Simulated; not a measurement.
# CH2N (doublet): PBE, BLYP, r2SCAN, B97M-V, PBE0, B3LYP, wB97M-V, B2PLYP over vertical spin and charge gaps, def2-QZVPP, part 2 of 3

Gaussian basis; def2-QZVPP, all electrons in the functionals, frozen cores in the correlation of double hybrids and RPA. Earlier steps stand in the parts before.

**14. B97M-V, charge 0, doublet**

The input, in.yaml:

```yaml
crystal:
  periodic: [false, false, false]
  atoms:
    - {symbol: N, position_ang: [0.000000, -0.172031, 0.548148]}
    - {symbol: C, position_ang: [0.000000, 0.195022, -0.621447]}
    - {symbol: H, position_ang: [0.000000, 0.535251, 1.282826]}
    - {symbol: H, position_ang: [0.000000, -0.468538, -1.494872]}
basis:
  gaussian: {orbitals: "def2-QZVPP.json"}
magnetization: {spin_polarized: true, initial_magnetization: 1}
hamiltonian: {xc: {name: B97M-V}}
```

On the command line:

```console
> dft run in.yaml --threads 1 --pin off --events-out ev --progress --plain --max-ram 2393MiB
```

The program printed, cut to the lines that bear on the results:

```text
Functional definition: B97M-V
  name "B97M-V"
  cite "Mardirossian & Head-Gordon, J. Chem. Phys. 142, 074111 (2015) doi:10.1063/1.4907719"
  cite "Becke, J. Chem. Phys. 107, 8554 (1997) doi:10.1063/1.475007"
  cite "Vydrov & Van Voorhis, J. Chem. Phys. 133, 244103 (2010) doi:10.1063/1.3521275"
  # Of w^i u^j: cxij and so on, Table III.
[...]
  gx(w, u) = cx00 + cx01*u + cx02*u^2 + (cx10 + cx11*u)*w
[...]
  gos(w, u) = cos00 + cos01*u + cos03*u^3 + cos10*w + cos32*w^3*u^2
[...]
      + integral(e_c_pw_mod_opposite_spin*gos(b97_w_opposite, b97_u_opposite)) + vv10(b, c)
470 factors; their error is unknown
[...]
mean field -2557.86345188 eV, -93.9997480743 hartree, gradient 4.1e-5 eV, S^2 0.754066; 0 other end points of the search recorded, 0 dependent functions left out
reference -2557.86350092 eV, -93.9997498768 hartree; 8, 7 occupied and 166, 167 virtual orbitals, 470 factors
Total energy: -2557.86350092 eV, -93.9997498768 hartree
```

Wall time 8.5 s (1 thread of Arm Neoverse V2, shared host); peak memory 0.27 GiB.

From the report: ⟨S²⟩ of the determinant 0.754 (pure doublet: 0.75).

**15. B97M-V, charge 0, quartet**

in.yaml: that of step 14 with these lines changed.

```diff
@@ -9,3 +9,3 @@
   gaussian: {orbitals: "def2-QZVPP.json"}
-magnetization: {spin_polarized: true, initial_magnetization: 1}
+magnetization: {spin_polarized: true, initial_magnetization: 3}
 hamiltonian: {xc: {name: B97M-V}}
```

The command is unchanged.

The program printed, cut to the lines that bear on the results:

```text
Functional definition: B97M-V
  name "B97M-V"
  cite "Mardirossian & Head-Gordon, J. Chem. Phys. 142, 074111 (2015) doi:10.1063/1.4907719"
  cite "Becke, J. Chem. Phys. 107, 8554 (1997) doi:10.1063/1.475007"
  cite "Vydrov & Van Voorhis, J. Chem. Phys. 133, 244103 (2010) doi:10.1063/1.3521275"
  # Of w^i u^j: cxij and so on, Table III.
[...]
  gx(w, u) = cx00 + cx01*u + cx02*u^2 + (cx10 + cx11*u)*w
[...]
  gos(w, u) = cos00 + cos01*u + cos03*u^3 + cos10*w + cos32*w^3*u^2
[...]
      + integral(e_c_pw_mod_opposite_spin*gos(b97_w_opposite, b97_u_opposite)) + vv10(b, c)
470 factors; their error is unknown
[...]
mean field -2552.27428947 eV, -93.7943501442 hartree, gradient 3.3e-5 eV, S^2 3.761461; 1 other end points of the search recorded, 0 dependent functions left out
reference -2552.27434103 eV, -93.7943520390 hartree; 9, 6 occupied and 165, 168 virtual orbitals, 470 factors
Total energy: -2552.27434103 eV, -93.7943520390 hartree
```

It took 8.5 s on 1 thread of Arm Neoverse V2, shared host; peak memory 0.27 GiB.

From the report: ⟨S²⟩ of the determinant 3.761 (pure quartet: 3.75).

From charge 0, doublet: +5.589 eV.

**16. B97M-V, charge 1, singlet**

in.yaml: that of step 15 with these lines changed.

```diff
@@ -9,3 +9,4 @@
   gaussian: {orbitals: "def2-QZVPP.json"}
-magnetization: {spin_polarized: true, initial_magnetization: 3}
+total_charge: 1
+magnetization: {spin_polarized: true, initial_magnetization: 0}
 hamiltonian: {xc: {name: B97M-V}}
```

The command is unchanged.

The program printed, cut to the lines that bear on the results:

```text
Functional definition: B97M-V
  name "B97M-V"
  cite "Mardirossian & Head-Gordon, J. Chem. Phys. 142, 074111 (2015) doi:10.1063/1.4907719"
  cite "Becke, J. Chem. Phys. 107, 8554 (1997) doi:10.1063/1.475007"
  cite "Vydrov & Van Voorhis, J. Chem. Phys. 133, 244103 (2010) doi:10.1063/1.3521275"
  # Of w^i u^j: cxij and so on, Table III.
[...]
  gx(w, u) = cx00 + cx01*u + cx02*u^2 + (cx10 + cx11*u)*w
[...]
  gos(w, u) = cos00 + cos01*u + cos03*u^3 + cos10*w + cos32*w^3*u^2
[...]
      + integral(e_c_pw_mod_opposite_spin*gos(b97_w_opposite, b97_u_opposite)) + vv10(b, c)
470 factors; their error is unknown
[...]
mean field -2548.95438572 eV, -93.6723459319 hartree, gradient 5.6e-5 eV, S^2 0.000000; 1 other end points of the search recorded, 0 dependent functions left out
reference -2548.95442393 eV, -93.6723473361 hartree; 7, 7 occupied and 167, 167 virtual orbitals, 470 factors
Total energy: -2548.95442393 eV, -93.6723473361 hartree
```

Run time: 15 s. Hardware: 1 thread of Arm Neoverse V2, shared host; peak memory 0.31 GiB.

From the report: ⟨S²⟩ of the determinant 0.000 (pure singlet: 0.00).

From charge 0, doublet: +8.909 eV.

**17. B97M-V, charge 1, triplet**

in.yaml: that of step 16 with these lines changed.

```diff
@@ -10,3 +10,3 @@
 total_charge: 1
-magnetization: {spin_polarized: true, initial_magnetization: 0}
+magnetization: {spin_polarized: true, initial_magnetization: 2}
 hamiltonian: {xc: {name: B97M-V}}
```

Launched as before.

The program printed, cut to the lines that bear on the results:

```text
Functional definition: B97M-V
  name "B97M-V"
  cite "Mardirossian & Head-Gordon, J. Chem. Phys. 142, 074111 (2015) doi:10.1063/1.4907719"
  cite "Becke, J. Chem. Phys. 107, 8554 (1997) doi:10.1063/1.475007"
  cite "Vydrov & Van Voorhis, J. Chem. Phys. 133, 244103 (2010) doi:10.1063/1.3521275"
  # Of w^i u^j: cxij and so on, Table III.
[...]
  gx(w, u) = cx00 + cx01*u + cx02*u^2 + (cx10 + cx11*u)*w
[...]
  gos(w, u) = cos00 + cos01*u + cos03*u^3 + cos10*w + cos32*w^3*u^2
[...]
      + integral(e_c_pw_mod_opposite_spin*gos(b97_w_opposite, b97_u_opposite)) + vv10(b, c)
470 factors; their error is unknown
[...]
mean field -2545.11579145 eV, -93.5312801944 hartree, gradient 1.3e-5 eV, S^2 2.005915; 7 other end points of the search recorded, 0 dependent functions left out
reference -2545.11583491 eV, -93.5312817915 hartree; 8, 6 occupied and 166, 168 virtual orbitals, 470 factors
Total energy: -2545.11583491 eV, -93.5312817915 hartree
```

Wall time 38 s (1 thread of Arm Neoverse V2, shared host); peak memory 0.32 GiB.

From the report: ⟨S²⟩ of the determinant 2.006 (pure triplet: 2.00).

From charge 0, doublet: +12.748 eV.

**18. PBE0, charge 0, doublet**

in.yaml: that of step 17 with these lines changed.

```diff
@@ -9,4 +9,4 @@
   gaussian: {orbitals: "def2-QZVPP.json"}
-total_charge: 1
-magnetization: {spin_polarized: true, initial_magnetization: 2}
-hamiltonian: {xc: {name: B97M-V}}
+magnetization: {spin_polarized: true, initial_magnetization: 1}
+hamiltonian: {xc: {name: PBE0}}
+output: {orbitals: {seedname: orbitals}}
```

Launched as before.

The program printed, cut to the lines that bear on the results:

```text
Functional definition: PBE0
  name "PBE0"
  cite "Adamo & Barone, J. Chem. Phys. 110, 6158 (1999) doi:10.1063/1.478522"
  cite "Perdew, Burke & Ernzerhof, Phys. Rev. Lett. 77, 3865 (1996) doi:10.1103/PhysRevLett.77.3865"
  parent pbe
[...]
470 factors; their error is unknown
[...]
mean field -2555.07749472 eV, -93.8973660371 hartree, gradient 7.1e-6 eV, S^2 0.754633; 0 other end points of the search recorded, 0 dependent functions left out
reference -2555.07752015 eV, -93.8973669719 hartree; 8, 7 occupied and 166, 167 virtual orbitals, 470 factors
Total energy: -2555.07752015 eV, -93.8973669719 hartree
```

Run time: 2.7 s. Hardware: 1 thread of Arm Neoverse V2, shared host.

From the report: ⟨S²⟩ of the determinant 0.755 (pure doublet: 0.75).

**19. PBE0, charge 0, quartet**

in.yaml: that of step 18 with these lines changed.

```diff
@@ -9,3 +9,3 @@
   gaussian: {orbitals: "def2-QZVPP.json"}
-magnetization: {spin_polarized: true, initial_magnetization: 1}
+magnetization: {spin_polarized: true, initial_magnetization: 3}
 hamiltonian: {xc: {name: PBE0}}
```

Launched as before.

The program printed, cut to the lines that bear on the results:

```text
Functional definition: PBE0
  name "PBE0"
  cite "Adamo & Barone, J. Chem. Phys. 110, 6158 (1999) doi:10.1063/1.478522"
  cite "Perdew, Burke & Ernzerhof, Phys. Rev. Lett. 77, 3865 (1996) doi:10.1103/PhysRevLett.77.3865"
  parent pbe
[...]
470 factors; their error is unknown
[...]
mean field -2549.60624314 eV, -93.6963012502 hartree, gradient 2.2e-5 eV, S^2 3.759108; 1 other end points of the search recorded, 0 dependent functions left out
reference -2549.60627017 eV, -93.6963022434 hartree; 9, 6 occupied and 165, 168 virtual orbitals, 470 factors
Total energy: -2549.60627017 eV, -93.6963022434 hartree
```

It took 2.9 s on 1 thread of Arm Neoverse V2, shared host.

From the report: ⟨S²⟩ of the determinant 3.759 (pure quartet: 3.75).

From charge 0, doublet: +5.471 eV.

**20. PBE0, charge 1, singlet**

in.yaml: that of step 19 with these lines changed.

```diff
@@ -9,3 +9,4 @@
   gaussian: {orbitals: "def2-QZVPP.json"}
-magnetization: {spin_polarized: true, initial_magnetization: 3}
+total_charge: 1
+magnetization: {spin_polarized: true, initial_magnetization: 0}
 hamiltonian: {xc: {name: PBE0}}
```

Launched as before.

The program printed, cut to the lines that bear on the results:

```text
Functional definition: PBE0
  name "PBE0"
  cite "Adamo & Barone, J. Chem. Phys. 110, 6158 (1999) doi:10.1063/1.478522"
  cite "Perdew, Burke & Ernzerhof, Phys. Rev. Lett. 77, 3865 (1996) doi:10.1103/PhysRevLett.77.3865"
  parent pbe
[...]
470 factors; their error is unknown
[...]
mean field -2546.06353238 eV, -93.5661090310 hartree, gradient 2.7e-5 eV, S^2 0.000000; 1 other end points of the search recorded, 0 dependent functions left out
reference -2546.06355181 eV, -93.5661097453 hartree; 7, 7 occupied and 167, 167 virtual orbitals, 470 factors
Total energy: -2546.06355181 eV, -93.5661097453 hartree
```

Wall time 3 s (1 thread of Arm Neoverse V2, shared host).

From the report: ⟨S²⟩ of the determinant 0.000 (pure singlet: 0.00).

From charge 0, doublet: +9.014 eV.

**21. PBE0, charge 1, triplet**

in.yaml: that of step 20 with these lines changed.

```diff
@@ -10,3 +10,3 @@
 total_charge: 1
-magnetization: {spin_polarized: true, initial_magnetization: 0}
+magnetization: {spin_polarized: true, initial_magnetization: 2}
 hamiltonian: {xc: {name: PBE0}}
```

Same command.

The program printed, cut to the lines that bear on the results:

```text
Functional definition: PBE0
  name "PBE0"
  cite "Adamo & Barone, J. Chem. Phys. 110, 6158 (1999) doi:10.1063/1.478522"
  cite "Perdew, Burke & Ernzerhof, Phys. Rev. Lett. 77, 3865 (1996) doi:10.1103/PhysRevLett.77.3865"
  parent pbe
[...]
470 factors; their error is unknown
[...]
mean field -2542.37838566 eV, -93.4306823870 hartree, gradient 1.7e-5 eV, S^2 2.004336; 4 other end points of the search recorded, 0 dependent functions left out
reference -2542.37840797 eV, -93.4306832069 hartree; 8, 6 occupied and 166, 168 virtual orbitals, 470 factors
Total energy: -2542.37840797 eV, -93.4306832069 hartree
```

Wall time 10 s (1 thread of Arm Neoverse V2, shared host); peak memory 0.3 GiB.

From the report: ⟨S²⟩ of the determinant 2.004 (pure triplet: 2.00).

From charge 0, doublet: +12.699 eV.

**22. B3LYP, charge 0, doublet**

in.yaml: that of step 21 with these lines changed.

```diff
@@ -9,5 +9,3 @@
   gaussian: {orbitals: "def2-QZVPP.json"}
-total_charge: 1
-magnetization: {spin_polarized: true, initial_magnetization: 2}
-hamiltonian: {xc: {name: PBE0}}
-output: {orbitals: {seedname: orbitals}}
+magnetization: {spin_polarized: true, initial_magnetization: 1}
+hamiltonian: {xc: {name: B3LYP}}
```

Same command.

The program printed, cut to the lines that bear on the results:

```text
Functional definition: B3LYP
  name "B3LYP"
  cite "Stephens, Devlin, Chabalowski & Frisch, J. Phys. Chem. 98, 11623 (1994) doi:10.1021/j100096a001"
  cite "Becke, Phys. Rev. A 38, 3098 (1988) doi:10.1103/PhysRevA.38.3098"
  cite "Lee, Yang & Parr, Phys. Rev. B 37, 785 (1988) doi:10.1103/PhysRevB.37.785"
  cite "Vosko, Wilk & Nusair, Can. J. Phys. 58, 1200 (1980) doi:10.1139/p80-159"
[...]
470 factors; their error is unknown
[...]
mean field -2558.33589241 eV, -94.0171099437 hartree, gradient 6.9e-5 eV, S^2 0.753627; 0 other end points of the search recorded, 0 dependent functions left out
reference -2558.33608673 eV, -94.0171170848 hartree; 8, 7 occupied and 166, 167 virtual orbitals, 470 factors
Total energy: -2558.33608673 eV, -94.0171170848 hartree
```

It took 2.5 s on 1 thread of Arm Neoverse V2, shared host.

From the report: ⟨S²⟩ of the determinant 0.754 (pure doublet: 0.75).

**23. B3LYP, charge 0, quartet**

in.yaml: that of step 22 with these lines changed.

```diff
@@ -9,3 +9,3 @@
   gaussian: {orbitals: "def2-QZVPP.json"}
-magnetization: {spin_polarized: true, initial_magnetization: 1}
+magnetization: {spin_polarized: true, initial_magnetization: 3}
 hamiltonian: {xc: {name: B3LYP}}
```

Same command.

The program printed, cut to the lines that bear on the results:

```text
Functional definition: B3LYP
  name "B3LYP"
  cite "Stephens, Devlin, Chabalowski & Frisch, J. Phys. Chem. 98, 11623 (1994) doi:10.1021/j100096a001"
  cite "Becke, Phys. Rev. A 38, 3098 (1988) doi:10.1103/PhysRevA.38.3098"
  cite "Lee, Yang & Parr, Phys. Rev. B 37, 785 (1988) doi:10.1103/PhysRevB.37.785"
  cite "Vosko, Wilk & Nusair, Can. J. Phys. 58, 1200 (1980) doi:10.1139/p80-159"
[...]
470 factors; their error is unknown
[...]
mean field -2552.66604521 eV, -93.8087469023 hartree, gradient 1.8e-5 eV, S^2 3.757715; 1 other end points of the search recorded, 0 dependent functions left out
reference -2552.66624045 eV, -93.8087540772 hartree; 9, 6 occupied and 165, 168 virtual orbitals, 470 factors
Total energy: -2552.66624045 eV, -93.8087540772 hartree
```

Wall time 3 s (1 thread of Arm Neoverse V2, shared host).

From the report: ⟨S²⟩ of the determinant 3.758 (pure quartet: 3.75).

From charge 0, doublet: +5.670 eV.

**24. B3LYP, charge 1, singlet**

in.yaml: that of step 23 with these lines changed.

```diff
@@ -9,3 +9,4 @@
   gaussian: {orbitals: "def2-QZVPP.json"}
-magnetization: {spin_polarized: true, initial_magnetization: 3}
+total_charge: 1
+magnetization: {spin_polarized: true, initial_magnetization: 0}
 hamiltonian: {xc: {name: B3LYP}}
```

Launched as before.

The program printed, cut to the lines that bear on the results:

```text
Functional definition: B3LYP
  name "B3LYP"
  cite "Stephens, Devlin, Chabalowski & Frisch, J. Phys. Chem. 98, 11623 (1994) doi:10.1021/j100096a001"
  cite "Becke, Phys. Rev. A 38, 3098 (1988) doi:10.1103/PhysRevA.38.3098"
  cite "Lee, Yang & Parr, Phys. Rev. B 37, 785 (1988) doi:10.1103/PhysRevB.37.785"
  cite "Vosko, Wilk & Nusair, Can. J. Phys. 58, 1200 (1980) doi:10.1139/p80-159"
[...]
470 factors; their error is unknown
[...]
mean field -2549.30270156 eV, -93.6851463028 hartree, gradient 5.0e-6 eV, S^2 0.000000; 1 other end points of the search recorded, 0 dependent functions left out
reference -2549.30286261 eV, -93.6851522213 hartree; 7, 7 occupied and 167, 167 virtual orbitals, 470 factors
Total energy: -2549.30286261 eV, -93.6851522213 hartree
```

It took 3.2 s on 1 thread of Arm Neoverse V2, shared host.

From the report: ⟨S²⟩ of the determinant 0.000 (pure singlet: 0.00).

From charge 0, doublet: +9.033 eV.

[end of part 2 of 3]
